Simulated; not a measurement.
SnPt: computed property card

SnPt:
```
SnPt
1.0
    4.12373     0.00000     0.00000
   -2.06186     3.57125     0.00000
    0.00000     0.00000     5.44206
Sn Pt
2 2
Direct
  0.66667   0.33333   0.75000
  0.33333   0.66667   0.25000
  0.00000   0.00000   0.50000
  0.00000   0.00000   0.00000
```

Space group P6_3/mmc (No. 194), NiAs type; conventional cell a = 4.1237 Å, b = 4.1237 Å, c = 5.4421 Å, α = 90.00°, β = 90.00°, γ = 120.00°.

Method: the unnamed program at the PBEsol level (PAW). The cell and atoms are relaxed at this level. Other levels are named where they apply.

**Cell and energy**

```yaml
volume_per_atom: 20.04 Å³
density: 13.00 g/cm³
Formation energy from the elements (no fitted shifts): -0.59 eV/atom
```

**Electronic structure**

```yaml
electronic_character: metallic (no gap)
Density of states at the Fermi level: 0.36 states/eV per atom (mean over ±0.08 eV)
Gap with spin–orbit coupling: none (metallic)
```

**Mechanics**

```yaml
Bulk modulus (Birch–Murnaghan fit): 145 GPa
Pressure derivative B′: 5.3
Elastic constants (relaxed ions, GPa): C11 = 187, C12 = 136, C13 = 93.8, C33 = 313, C44 = 64.9
mechanical_stability: stable (all eigenvalues of C positive)
hill_bulk_and_shear_moduli: 147 and 48.2 GPa
Young's modulus: 130 GPa
Poisson's ratio: 0.35
debye_temperature_from_the_elastic_constants: 237 K
```

**Phonons**

```yaml
highest_zone_centre_frequency: 191 cm⁻¹
zone_centre_stability: no imaginary mode at Γ
```

Measured values beside these (the calculation is for a static lattice, so differences also hold thermal and zero-point effects unless the basis says static lattice):

| quantity | measured | PBEsol | basis and source |
|---|---|---|---|
| ΔH_f (eV/atom) | -0.61 | -0.59 | room temperature; 298 K; as given in Amanda Wang, Ryan Kingsbury, Matthew McDermott et al., Scientific Reports (2021), doi:10.1038/s41598-021-94550-5 |

The workflow started from a Materials Project entry (that database holds measured and hypothetical structures alike); the Crystallography Open Database files this formula in space group No. 194, but the cells were not matched. Its standing as an ambient phase is unchecked. The PBEsol relaxation kept the symmetry of its start. No spin polarisation was allowed. As this level gives no gap, shear constants depend on the k-mesh and smearing (Fermi–Dirac, 0.1 eV here). As this level gives no gap, phonon frequencies hold no LO–TO term and depend on the k-mesh and smearing (Fermi–Dirac, 0.1 eV here). Axis ratios of metals converge slowly with the k-mesh, so a and c are less sure than the volume. The references are the lowest solids computed at this level, not always the standard phases. Scalar-relativistic: spin–orbit coupling is off unless named, which matters more the heavier the elements.

Potentials: the later of the program's two PAW sets.
